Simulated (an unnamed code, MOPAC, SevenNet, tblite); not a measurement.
Wurtzite AlN: properties by level of theory

Reference values: lattice constant a 3.111 Å (measured, low temperature, extrapolated to low temperature; as tabulated in arXiv:1206.3780); lattice parameter c 4.979 Å (measured, low temperature, extrapolated to low temperature; as tabulated in arXiv:1206.3780).

| level (code) | lattice constant a (Å) | lattice parameter c (Å) |
|---|---|---|
| GFN1-xTB (tblite) | 3.316 | 5.446 |
| MNDO semi-empirical Hartree-Fock (MOPAC) | 3.080 | 5.042 |
| SevenNet-l3i5 | 3.130 | … |
| PBE (unnamed code) | 3.130 | 5.019 |
| PBEsol (unnamed code) | … | 4.983 |
| Hartree–Fock (unnamed code) | 3.100 | … |

**Question.** Fill in the missing entries.

**Answer.** 
- SevenNet-l3i5, lattice parameter c (Å): 5.011
- PBEsol (unnamed code), lattice constant a (Å): 3.114
- Hartree–Fock (unnamed code), lattice parameter c (Å): 4.969

Differences from the reference values (errors of the level alone only where the reference is corrected to a static lattice):

```json
[
 {"level": "GFN1-xTB", "lattice constant a (%)": "+6.59", "lattice parameter c (%)": "+9.38"},
 {"level": "MNDO semi-empirical Hartree-Fock (MOPAC)", "lattice constant a (%)": "-1.00", "lattice parameter c (%)": "+1.27"},
 {"level": "SevenNet-l3i5", "lattice constant a (%)": "+0.61", "lattice parameter c (%)": "+0.64"},
 {"level": "PBE", "lattice constant a (%)": "+0.61", "lattice parameter c (%)": "+0.80"},
 {"level": "PBEsol", "lattice constant a (%)": "+0.10", "lattice parameter c (%)": "+0.08"},
 {"level": "Hartree–Fock", "lattice constant a (%)": "-0.35", "lattice parameter c (%)": "-0.20"}
]
```

Nearest: lattice constant a, not ranked (one source); lattice parameter c, not ranked (one source).

Machine-learned potentials (SevenNet-l3i5) are trained on DFT data: a solid inside that data is no test of them.

Caveats: the gap of the solid is closed in this run (GFN1-xTB); the method was fitted mainly to molecules (GFN1-xTB, MNDO semi-empirical Hartree-Fock (MOPAC)); the run uses a supercell at the zone centre in place of a k mesh (GFN1-xTB, MNDO semi-empirical Hartree-Fock (MOPAC)). The unnamed code's density-functional and Hartree–Fock values are scalar-relativistic unless marked +SOC, with PAW data made under PBE.

Differences are worked out from the printed values.

The computed numbers hold no vibrational or temperature effects.
